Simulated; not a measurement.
According to LDA (plane waves, PAW), Bi in the A7 (α-As type) structure (R-3m) relaxes to a = 4.494 Å, c = 11.499 Å.

Electronic character: no gap, with almost no states at the Fermi level (zero-gap or semimetallic).

Measured, for comparison: V (Å³/atom) 35.13 [static lattice; 0 K; as given in K. Lejaeghere, V. Van Speybroeck, G. Van Oost et al., Critical reviews in solid state and materials sciences (2013), arXiv:1204.2733] against 33.51. The calculation is for a static lattice.

The cell was relaxed with LDA under the symmetry of its start. Axis ratios of metals converge slowly with the k-mesh, so a and c are less sure than the volume. Spin–orbit coupling is left out wherever it is not named.

Potentials: the earlier of the program's two PAW sets. The files were generated under PBE; for other functionals the program regenerates the frozen cores, and for LDA and PBEsol the local potential too.
